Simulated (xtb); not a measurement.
xtb input (GFN2-xTB):

```bash
xtb mol.xyz --gfn 2 --ohess tight --chrg 1 --uhf 0
```
mol.xyz:
```
5

O      0.13101263    -0.05337958     0.80033462
C      0.15086246    -0.04315893    -0.39297926
H      0.14315262     0.86388017    -0.96832137
H      0.13493415    -0.97742146    -0.93597099
H     -0.52242156     0.32291123     1.52472068
```

Output:

```
           -------------------------------------------------
          |                Calculation Setup                |
           -------------------------------------------------

           -------------------------------------------------
          |                 G F N 2 - x T B                 |
           -------------------------------------------------

        Reference                      10.1021/acs.jctc.8b01176
      * Hamiltonian:
        H0-scaling (s, p, d)           1.850000    2.230000    2.230000
        zeta-weighting                 0.500000
      * Dispersion:
        s8                             2.700000
        a1                             0.520000
        a2                             5.000000
        s9                             5.000000
      * Repulsion:
        kExp                           1.500000    1.000000
        rExp                           1.000000
      * Coulomb:
        alpha                          2.000000
        third order                    shell-resolved
        anisotropic                    true
        a3                             3.000000
        a5                             4.000000
        cn-shift                       1.200000
        cn-exp                         4.000000
        max-rad                        5.000000

          ...................................................
          :                      SETUP                      :
          :.................................................:
          :  # basis functions                  11          :
          :  # atomic orbitals                  11          :
          :  # shells                            7          :
          :  # electrons                        12          :
          :  max. iterations                   250          :
          :  Hamiltonian                  GFN2-xTB          :
          :  restarted?                      false          :
          :  GBSA solvation                  false          :
          :  PC potential                    false          :
          :  electronic temp.          300.0000000     K    :
          :  accuracy                    1.0000000          :
          :  -> integral cutoff          0.2500000E+02      :
          :  -> integral neglect         0.1000000E-07      :
          :  -> SCF convergence          0.1000000E-05 Eh   :
          :  -> wf. convergence          0.1000000E-03 e    :
          :  Broyden damping             0.4000000          :
          :  net charge                          1          :
          :  unpaired electrons                  0          :
          ...................................................

 iter      E             dE          RMSdq      gap      omega  full diag
   1     -7.2396472 -0.723965E+01  0.682E+00    3.05       0.0  T
   2     -7.2424388 -0.279160E-02  0.438E+00    2.97       1.0  T
   3     -7.2422352  0.203568E-03  0.688E-01    2.65       1.0  T
   4     -7.2432407 -0.100551E-02  0.218E-01    2.77       1.0  T
   5     -7.2432822 -0.414236E-04  0.487E-02    2.79       1.0  T
   6     -7.2432832 -0.997661E-06  0.157E-02    2.78       2.8  T
[...]
 q only:       -2.874      -0.643      -0.624      -1.462       2.075       3.498
  q+dip:       -3.464      -0.941       0.246      -1.612       2.880       3.218
   full:       -2.334      -0.734      -0.573      -1.327       2.872       2.907

           -------------------------------------------------
          |                Geometry Summary                 |
           -------------------------------------------------

      molecular mass/u    :       31.0339631
   center of mass at/Å    :       -0.0242361      -0.1448749       0.2663728
  moments of inertia/u·Å² :        0.2416311E+01   0.1456691E+02   0.1698322E+02
rotational constants/cm⁻¹ :        0.6976600E+01   0.1157255E+01   0.9926050E+00

 * 4 selected distances

     #   Z          #   Z                                           value/Å
     1   8 O        2   6 C                                       1.2219334 (max)
     2   6 C        3   1 H                                       1.0985042
     2   6 C        4   1 H                                       1.1000090
     1   8 O        5   1 H                                       0.9932276 (min)

 * 3 distinct bonds (by element types)

   Z      Z             #   av. dist./Å        max./Å        min./Å
   1 H    6 C           2     1.0992566     1.1000090     1.0985042
   1 H    8 O           1     0.9932276     0.9932276     0.9932276
   6 C    8 O           1     1.2219334     1.2219334     1.2219334

           -------------------------------------------------
          |               Frequency Printout                |
           -------------------------------------------------
 projected vibrational frequencies (cm⁻¹)
eigval :       -0.00    -0.00    -0.00    -0.00     0.00     0.00
eigval :     1010.68  1011.76  1083.81  1199.57  1348.19  1664.31
eigval :     2903.83  2927.06  3087.79
 reduced masses (amu)
   1:  7.54   2: 13.03   3: 13.53   4:  9.16   5: 10.08   6:  6.24   7:  1.69   8:  3.12
   9:  3.26  10:  4.97  11:  1.89  12: 13.01  13:  1.58  14:  2.14  15:  1.87
 IR intensities (km·mol⁻¹)
   1:  8.88   2: 28.92   3:  3.97   4: 62.88   5: 29.65   6: 37.11   7:119.50   8:109.82
   9:106.54  10:102.05  11: 48.25  12: 84.45  13: 39.39  14: 35.59  15:199.28
 Raman intensities (Ä⁴*amu⁻¹)
   1:  0.00   2:  0.00   3:  0.00   4:  0.00   5:  0.00   6:  0.00   7:  0.00   8:  0.00
   9:  0.00  10:  0.00  11:  0.00  12:  0.00  13:  0.00  14:  0.00  15:  0.00
 output can be read by thermo (or use thermo option).
 writing <g98.out> molden fake output.
 recommended (thermochemical) frequency scaling factor: 1.0
           -------------------------------------------------
          |             Thermodynamic Functions             |
           -------------------------------------------------

cs  symmetry found (for desy threshold:  0.10E+00) used in thermo

          ...................................................
          :                      SETUP                      :
          :.................................................:
          :  # frequencies                           9      :
          :  # imaginary freq.                       0      :
          :  linear?                             false      :
          :  only rotor calc.                    false      :
          :  symmetry                               cs      :
          :  rotational number                       1      :
          :  scaling factor                  1.0000000      :
          :  rotor cutoff                   50.0000000 cm⁻¹ :
          :  imag. cutoff                  -20.0000000 cm⁻¹ :
Note: The following floating-point exceptions are signalling: IEEE_DENORMAL
normal termination of xtb
          :.................................................:

    mode    ω/cm⁻¹     T·S(HO)/kcal·mol⁻¹    T·S(FR)/kcal·mol⁻¹   T·S(vib)
   ------------------------------------------------------------------------
   ------------------------------------------------------------------------

   temp. (K)  partition function   enthalpy   heat capacity  entropy
                                   cal/mol     cal/K/mol   cal/K/mol   J/K/mol
 298.15  VIB   1.03                   78.818      1.398      0.315
         ROT  0.187E+04              888.752      2.981     17.950
         INT  0.192E+04              967.570      4.379     18.265
         TR   0.167E+27             1481.254      4.968     36.214
         TOT                        2448.8242     9.3471    54.4787   227.9390

       T/K    H(0)-H(T)+PV         H(T)/Eh          T*S/Eh         G(T)/Eh
   ------------------------------------------------------------------------
    298.15    0.390245E-02    0.408931E-01    0.258846E-01    0.150085E-01
   ------------------------------------------------------------------------

         :::::::::::::::::::::::::::::::::::::::::::::::::::::
         ::                  THERMODYNAMIC                  ::
         :::::::::::::::::::::::::::::::::::::::::::::::::::::
         :: total free energy          -7.175564627457 Eh   ::
         ::.................................................::
         :: total energy               -7.190573096773 Eh   ::
         :: zero point energy           0.036990617422 Eh   ::
         :: G(RRHO) w/o ZPVE           -0.021982148106 Eh   ::
         :: G(RRHO) contrib.            0.015008469316 Eh   ::
         :::::::::::::::::::::::::::::::::::::::::::::::::::::

optimized geometry written to: xtbopt.xyz

           -------------------------------------------------
          | TOTAL ENERGY               -7.190573096773 Eh   |
          | TOTAL ENTHALPY             -7.149680029604 Eh   |
          | TOTAL FREE ENERGY          -7.175564627457 Eh   |
          | GRADIENT NORM               0.000311010984 Eh/α |
          | HOMO-LUMO GAP               3.855202321249 eV   |
           -------------------------------------------------

------------------------------------------------------------------------
------------------------------------------------------------------------
 total:
 SCF:
 ANC optimizer:
 analytical hessian:
```

It need not be the lowest isomer of its formula.
